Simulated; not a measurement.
In r²SCAN in a plane-wave PAW code, MgS in the rock salt structure (Fm-3m) relaxes to a = 5.205 Å. Mg has 6 nearest neighbours from 2.60 Å (octahedral); S has 6 nearest neighbours from 2.60 Å (octahedral). Its formation energy from the elements is -1.67 eV/atom, with no fitted shifts.

The Kohn–Sham gap is 3.47 eV (indirect). The valence maximum lies at Γ and the conduction minimum at X (3 equivalent valleys).

Measured, for comparison: a (Å) 5.188 [static lattice; 0 K; as given in Tamar Goldzak, Xiao Wang, Hong-Zhou Ye et al., The Journal of Chemical Physics (2022), arXiv:2208.04865] against 5.205; ΔH_f (eV/atom) -1.79 [room temperature; 298 K; as given in Yubo Zhang, Daniil A. Kitchaev, Julia Yang et al., npj Computational Materials (2018), doi:10.1038/s41524-018-0065-z] against -1.67. The calculation is for a static lattice.

Symmetry was held in the r²SCAN relaxation. The references are the lowest solids computed at this level, not always the standard phases.

Potentials: the earlier of the program's two PAW sets. The files were generated under PBE; for other functionals the program regenerates the frozen cores, and for LDA and PBEsol the local potential too.
